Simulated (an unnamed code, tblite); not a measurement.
## Ladder of methods for the bulk modulus of zinc-blende AlSb

Reference value: 58.2 GPa (measured, temperature not stated, not corrected to a static lattice; as tabulated in Toher et al. (2017), arXiv:1611.05714).

**Question.** What do GFN1-xTB, LDA, PBE, PBEsol-D3(BJ), PBE0 give, and how far is each from the reference?

**Answer.** 
| level (code) | value (GPa) | cell (Å³/atom) | difference (%) |
|---|---|---|---|
| GFN1-xTB (tblite) | 72.6 | 26.01 | +25 |
| LDA (unnamed code) | 56.4 | 28.47 | -3.1 |
| PBE (unnamed code) | 49.3 | 30.15 | -15.3 |
| PBEsol-D3(BJ) (unnamed code) | 57.9 | 28.30 | -0.5 |
| PBE0 (unnamed code) | 57.1 | 29.29 | -1.9 |

The reference's temperature isn't stated, so close values are not ranked against it. Off by more than 20 % (a bound picked here): GFN1-xTB (+25 %).

The measured value isn't corrected to a static lattice, so vibrations enter the comparison. A static lattice is as a rule stiffer than a warm one, by over a tenth in soft solids.  GFN1-xTB: the method was fitted mainly to molecules. GFN1-xTB: the run uses a supercell at the zone centre in place of a k mesh. Each level is taken at its own relaxed cell. Cutoffs and k meshes differ between the levels. The unnamed code's density-functional and Hartree–Fock values are scalar-relativistic unless marked +SOC, with PAW data made under PBE.

Differences are worked out from the printed values.

The unnamed code is a program for electronic structure.
